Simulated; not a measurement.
System: 1T (CdI2-type) ZrS2. Method: PBE (PAW).

Numerical settings: plane-wave cutoff 500 eV, 12×12×6 k mesh (along the axes of the cell as run), gaussian smearing 0.02 eV, scalar-relativistic PAW data made under PBE.

Computed at the level's own relaxed cell.

Estimate the volume per atom, lattice constant a and c axis length that the calculation returns.


- volume per atom = 26.53 Å³/atom
- lattice constant a = 3.685 Å
- c axis length = 6.768 Å

Measured, for comparison: lattice constant a 3.662 Å (temperature not stated, no zero-point or thermal correction; as tabulated in Björkman (2014), arXiv:1406.2436); lattice parameter c 5.805 Å (temperature not stated, zero-point anharmonic expansion removed (computed with revB86b-DF2); no thermal correction; as tabulated in Björkman (2014), arXiv:1406.2436). Computed (rounded) less measured: lattice constant a +0.6 %, lattice parameter c +16.6 %.

Note: the cell comes from a level without a dispersion term, which matters for the spacing of layers, chains or molecules; the cell has widely spaced layers and the level no dispersion term, so their spacing and the moduli can rest on weak binding.

The program is a code for electronic structure.
